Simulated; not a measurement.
**BSiN (quintet): one geometry, many settings**

Aim: run BSiN (quintet) at one geometry under a spread of methods and options, and see what each costs and gives.

The runs use an electronic-structure code, Gaussian basis; the settings change from run to run.

31 further runs of the same task are left out: 6 for a known fault of the program, 11 that didn't finish, 14 set aside as unsound or not needed. Runs told in other sessions of the task aren't counted.

### Step 1. The system

The geometry is a PBE0/def2-TZVP stationary point (not a proven minimum) of the parent state, kept for this charge and spin.

3 atoms, charge 0, spin multiplicity 5.

Atoms are counted from 1 here; the program's logs count them from 0.

Bond lengths: B1–N2 1.274 Å, N2–Si3 1.674 Å. Angles: B1–N2–Si3 180.0°.

As a file:

| atom | x (Å) | y (Å) | z (Å) |
| --- | --- | --- | --- |
| B1 | 0.0000 | 0.0000 | -1.4078 |
| N2 | 0.0000 | 0.0000 | -0.1333 |
| Si3 | 0.0000 | 0.0000 | 1.5410 |

### Step 2. CCSD(T) on ROHF/def2-SVPD

in.yaml

```yaml
crystal:
  periodic: [false, false, false]
  atoms:
    - {symbol: B, position_ang: [0.000000, 0.000000, -1.407767]}
    - {symbol: N, position_ang: [0.000000, 0.000000, -0.133267]}
    - {symbol: Si, position_ang: [0.000000, 0.000000, 1.541033]}
basis:
  gaussian: {orbitals: def2-SVPD}
magnetization: {spin_polarized: false, initial_magnetization: 4}
correlation: {method: ccsd_t, electrons: outside_noble_gas}
```

Command:

```sh
dft run in.yaml --threads 1 --pin off --events-out ev --progress --plain --max-ram 2393MiB
```

The log of the run, cut to the lines that bear on the results:

```text
Functional definition: HF
  name "HF"
  cite "Fock, Z. Phys. 61, 126 (1930) doi:10.1007/BF01340294"
  parent pbe
[...]
623 factors; integrals over basis functions are off by at most 8.5e-4 eV
[...]
mean field -10007.01918009 eV, -367.7511718672 hartree, gradient 2.3e-6 eV, S^2 6.000000; 8 other end points of the search recorded, 0 dependent functions left out
[...]
determinant -10007.01918009 eV, -367.7511718672 hartree, with singles and doubles -10014.60468218 eV, -368.0299339273 hartree
determinant -10004.81984819 eV, -367.6703479103 hartree, with singles and doubles -10012.45602825 eV, -367.9509723516 hartree
determinant -10004.67429016 eV, -367.6649987517 hartree, with singles and doubles -10012.47402237 eV, -367.9516336233 hartree
determinant -10004.45974797 eV, -367.6571144713 hartree, with singles and doubles -10011.45769377 eV, -367.9142842363 hartree
determinant -10004.22160499 eV, -367.6483628783 hartree, with singles and doubles -10011.26159737 eV, -367.9070778266 hartree
7 core orbitals not correlated: weight in the atoms' cores, before any rotation towards them, 1.000 or more for the frozen orbitals, at most 0.000 for the correlated occupied ones
reference -10007.01918009 eV, -367.7511718672 hartree; 8, 4 occupied and 49, 53 virtual orbitals, 623 factors
second order -7.10069485 eV of doubles, -0.06688573 eV of singles
cycle   1  -7.58551067 eV  change   -8.6e-6 eV  update   1.7e-3
[...]
cycle   8  -7.58628487 eV  change    4.9e-6 eV  update   5.1e-6
perturbative correction -0.36935538 eV, -0.0135735598 hartree
Total energy: -10014.97482034 eV, -368.0435362538 hartree
```

Run time: 17 s. Hardware: 1 thread of Intel Xeon Platinum 8259CL at 2.50GHz, shared host.

From the report: correlation -7.9556 eV; T1 0.040; largest double amplitude 0.04.

### Step 3. NEVPT2(10,7)/cc-pVDZ

Changes to in.yaml since step 2:

```diff
@@ -7,4 +7,5 @@
 basis:
-  gaussian: {orbitals: def2-SVPD}
+  gaussian: {orbitals: cc-pVDZ}
 magnetization: {spin_polarized: false, initial_magnetization: 4}
-correlation: {method: ccsd_t, electrons: outside_noble_gas}
+correlation: {method: sc_nevpt2, electrons: valence, active_space: {window: {electrons: 10, orbitals: 7}, states: [{multiplicity: 5, weights: [0.5, 1]}]}}
+output: {forces: true}
```

Launched as before.

The log of the run, cut to the lines that bear on the results:

```text
Functional definition: HF
  name "HF"
  cite "Fock, Z. Phys. 61, 126 (1930) doi:10.1007/BF01340294"
  parent pbe
[...]
846 factors; integrals over basis functions are off by at most 2.6e-7 eV
[...]
mean field -10011.07355620 eV, -367.9001674410 hartree, gradient 1.6e-6 eV, S^2 6.000000; 6 other end points of the search recorded, 0 dependent functions left out
reference -10011.07355620 eV, -367.9001674410 hartree; 15, 11 occupied and 31, 35 virtual orbitals, 846 factors
state -10009.73655461 eV, -367.8510335389 hartree
state -10008.68396504 eV, -367.8123515857 hartree
state -10009.73655461 eV, -367.8510335389 hartree; corrected -10017.41922506 eV, -368.1333664704 hartree
state -10008.68396504 eV, -367.8123515857 hartree; corrected -10014.72183047 eV, -368.0342390475 hartree
[...]
Total energy: -10015.62096200 eV, -368.0672815218 hartree
Atom 0 at     0.000000     0.000000    -1.407767 Å, force    -0.000000    -0.000000    -3.655318 eV/Å
Atom 1 at     0.000000     0.000000    -0.133267 Å, force     0.000000     0.000000    -0.190185 eV/Å
Atom 2 at     0.000000     0.000000     1.541033 Å, force     0.000000    -0.000000     3.845503 eV/Å
Dipole moment:     0.000000    -0.000000    -0.454627 e Å
```

It took 12 s on 1 thread of Intel Xeon Platinum 8259CL at 2.50GHz, shared host.

From the report: 12 determinants; active occupations (of the averaged states) 2.00, 1.99, 1.67, 1.33, 1.01, 1.00, 1.00.

### Step 4. CCSD(T) on UHF/cc-pVDZ

in.yaml

```yaml
crystal:
  periodic: [false, false, false]
  atoms:
    - {symbol: B, position_ang: [0.000000, 0.000000, -1.407767]}
    - {symbol: N, position_ang: [0.000000, 0.000000, -0.133267]}
    - {symbol: Si, position_ang: [0.000000, 0.000000, 1.541033]}
basis:
  gaussian: {orbitals: cc-pVDZ}
magnetization: {spin_polarized: true, initial_magnetization: 4}
correlation: {method: ccsd_t, electrons: outside_noble_gas}
accuracy: high
output: {forces: true}
```

Same command.

The log of the run, cut to the lines that bear on the results:

```text
Functional definition: HF
  name "HF"
  cite "Fock, Z. Phys. 61, 126 (1930) doi:10.1007/BF01340294"
  parent pbe
[...]
924 factors; integrals over basis functions are off by at most 3.5e-9 eV
[...]
mean field -10011.35075161 eV, -367.9103541843 hartree, gradient 2.8e-8 eV, S^2 6.141570; 4 other end points of the search recorded, 0 dependent functions left out
determinant -10011.35075161 eV, -367.9103541843 hartree, with singles and doubles -10018.42102281 eV, -368.1701818585 hartree
determinant -10009.32643832 eV, -367.8359620431 hartree, with singles and doubles -10016.44884550 eV, -368.0977056792 hartree
determinant -10008.74934283 eV, -367.8147541752 hartree, with singles and doubles -10015.43406588 eV, -368.0604132162 hartree
determinant -10008.61463107 eV, -367.8098036092 hartree, with singles and doubles -10015.11415828 eV, -368.0486568285 hartree
7 core orbitals not correlated: weight in the atoms' cores, before any rotation towards them, 1.000 or more for the frozen orbitals, at most 0.000 for the correlated occupied ones
reference -10011.35075161 eV, -367.9103541843 hartree; 8, 4 occupied and 31, 35 virtual orbitals, 924 factors
second order -6.58244583 eV of doubles, -0.00000000 eV of singles
cycle   1  -7.07065219 eV  change   -3.8e-4 eV  update   1.6e-3
[...]
cycle  21  -7.07220699 eV  change   3.1e-10 eV  update  6.7e-10
perturbative correction -0.30642479 eV, -0.0112609034 hartree
[...]
Total energy: -10018.72938339 eV, -368.1815139010 hartree
Atom 0 at     0.000000     0.000000    -1.407767 Å, force    -0.000000    -0.000000    -0.289864 eV/Å
Atom 1 at     0.000000     0.000000    -0.133267 Å, force     0.000000     0.000000    -1.108397 eV/Å
Atom 2 at     0.000000     0.000000     1.541033 Å, force    -0.000000    -0.000000     1.398261 eV/Å
Dipole moment:    -0.000000     0.000000     0.107627 e Å
```

Wall time 16 s (1 thread of Intel Xeon Platinum 8259CL at 2.50GHz, shared host); peak memory 0.25 GiB.

From the report: ⟨S²⟩ of the determinant 6.142 (pure quintet: 6.00); correlation -7.3786 eV; T1 0.031; largest double amplitude 0.06.

### Step 5. CASSCF(4,7)/cc-pVDZ

in.yaml

```yaml
crystal:
  periodic: [false, false, false]
  atoms:
    - {symbol: B, position_ang: [0.000000, 0.000000, -1.407767]}
    - {symbol: N, position_ang: [0.000000, 0.000000, -0.133267]}
    - {symbol: Si, position_ang: [0.000000, 0.000000, 1.541033]}
basis:
  gaussian: {orbitals: cc-pVDZ}
magnetization: {spin_polarized: false, initial_magnetization: 4}
correlation: {active_space: {window: {electrons: 4, orbitals: 7}, states: [{multiplicity: 5, weights: [0.5, 1, 1]}]}}
output: {forces: true}
```

Launched as before.

The log of the run, cut to the lines that bear on the results:

```text
Functional definition: HF
  name "HF"
  cite "Fock, Z. Phys. 61, 126 (1930) doi:10.1007/BF01340294"
  parent pbe
[...]
846 factors; integrals over basis functions are off by at most 2.6e-7 eV
[...]
mean field -10011.07355620 eV, -367.9001674410 hartree, gradient 1.6e-6 eV, S^2 6.000000; 6 other end points of the search recorded, 0 dependent functions left out
reference -10011.07355620 eV, -367.9001674410 hartree; 15, 11 occupied and 31, 35 virtual orbitals, 846 factors
state -10009.26155327 eV, -367.8335775616 hartree
state -10008.35756269 eV, -367.8003565205 hartree
state -10007.92971983 eV, -367.7846335853 hartree
the orbitals are reached from a further start. From the first start the search ends at -10007.23444994 eV, -367.7590828881 hartree
[...]
Total energy: -10008.36722366 eV, -367.8007115546 hartree
Atom 0 at     0.000000     0.000000    -1.407767 Å, force     0.000000     0.000000    -9.563906 eV/Å
Atom 1 at     0.000000     0.000000    -0.133267 Å, force    -0.000000    -0.000000     6.208837 eV/Å
Atom 2 at     0.000000     0.000000     1.541033 Å, force    -0.000000     0.000000     3.355070 eV/Å
Dipole moment:    -0.000000     0.000000     0.018334 e Å
```

Run time: 23 s. Hardware: 1 thread of Intel Xeon Platinum 8259CL at 2.50GHz, shared host.

From the report: 35 determinants; active occupations (of the averaged states) 1.00, 1.00, 0.76, 0.64, 0.41, 0.19, 0.00.

### Step 6. CISD/cc-pVDZ

Changes to in.yaml since step 5:

```diff
@@ -9,3 +9,3 @@
 magnetization: {spin_polarized: false, initial_magnetization: 4}
-correlation: {active_space: {window: {electrons: 4, orbitals: 7}, states: [{multiplicity: 5, weights: [0.5, 1, 1]}]}}
-output: {forces: true}
+correlation: {active_space: {ras: {orbitals: [4, 4, 31], electrons: 12, max_holes: 2, max_particles: 2}, fixed_orbitals: true}}
+scf: {lower_state_search: off}
```

The command is unchanged.

The log of the run, cut to the lines that bear on the results:

```text
Functional definition: HF
  name "HF"
  cite "Fock, Z. Phys. 61, 126 (1930) doi:10.1007/BF01340294"
  parent pbe
[...]
454 factors; integrals over basis functions are off by at most 1.2e-3 eV
[...]
mean field -10011.07344726 eV, -367.9001634375 hartree, gradient 1.6e-6 eV, S^2 6.000000; 0 other end points of the search recorded, 0 dependent functions left out
reference -10011.07344726 eV, -367.9001634375 hartree; 15, 11 occupied and 31, 35 virtual orbitals, 454 factors
state -10017.82850901 eV, -368.1484073782 hartree
Total energy: -10017.82850901 eV, -368.1484073782 hartree
Checks for a lower state left out: stability, starts, cluster_reference, orbital_swaps, neighbouring_geometries, increment
```

It took 34 s on 1 thread of Intel Xeon Platinum 8259CL at 2.50GHz, shared host.

From the report: 104,232 determinants.

### Step 7. All runs side by side

Where basis and cores are those of an earlier UCCSDT(Q)/cc-pVDZ run (-10018.7991 eV), and the records show the same count of frozen orbitals and kind of state, the miss against it is given; a blank cell means that this couldn't be shown.

| level | correlated | functions | energy (eV) | from UCCSDT(Q) (meV) | time |
| --- | --- | --- | --- | --- | --- |
| CCSD(T) on ROHF/def2-SVPD | outside noble gas | 64 | -10014.9748 |  | 17 s |
| NEVPT2(10,7)/cc-pVDZ (mean of several states) | valence | 46 | -10015.6210 |  | 12 s |
| CCSD(T) on UHF/cc-pVDZ | outside noble gas | 46 | -10018.7294 | 69.7 | 16 s |
| CASSCF(4,7)/cc-pVDZ (mean of several states) |  | 46 | -10008.3672 |  | 23 s |
| CISD/cc-pVDZ | outside noble gas | 46 | -10017.8285 | 970.6 | 34 s |

### Step 8. Outcome

```
quantity                                                value
    runs                                                    5
quickest  NEVPT2(10,7)/cc-pVDZ (mean of several states), 12 s
 slowest                                   CISD/cc-pVDZ, 34 s
```

What this shows: Total energies in different bases, with other cores or another treatment of relativity can't be set against each other. CISD/cc-pVDZ took 3 times as long as NEVPT2(10,7)/cc-pVDZ (mean of several states); the jobs differ in more than the method. Among the correlated runs with a miss given, it spans +70 to +971 meV.
